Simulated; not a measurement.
**Rock-salt BaO**

These are r²SCANh (plane waves, PAW) values and carry that method's errors.

Numerical settings: plane-wave cutoff 600 eV, 8×8×8 k mesh, scalar-relativistic PAW data made under PBE.

Cell (relaxed at this level):

```xyz
2
Lattice="0.0000 2.7672 2.7672 2.7672 0.0000 2.7672 2.7672 2.7672 0.0000" Properties=species:S:1:pos:R:3 pbc="T T T"
Ba     0.0000     0.0000     0.0000
O      2.7672     2.7672     2.7672
```

For rock-salt BaO, the elastic constant C11 is 133 GPa and the elastic constant C12 comes out as 49.2 GPa. The elastic constant C44 comes out as 35.2 GPa, the voigt–Reuss–Hill bulk modulus is 77.3 GPa and the polycrystal shear modulus (Hill average) is 37.8 GPa. The Young modulus is 97.5 GPa. The Poisson ratio is 0.290.

Measured, for comparison: elastic constant C11 126 GPa, elastic constant C12 50.0 GPa, elastic constant C44 33.7 GPa (temperature not stated, no zero-point or thermal correction; as tabulated in Oses et al. (2018), arXiv:1811.08464). Computed (rounded) less measured: elastic constant C11 +6 %, elastic constant C12 -2 %, elastic constant C44 +4 %. A static lattice is as a rule a little smaller and stiffer than an uncorrected measurement, which can account for part of this.

Elastic constants are with the ions relaxed.

Spin–orbit coupling is not included.

Cost on a shared machine: very roughly 50 core-minutes.

The program is a code for electronic structure.
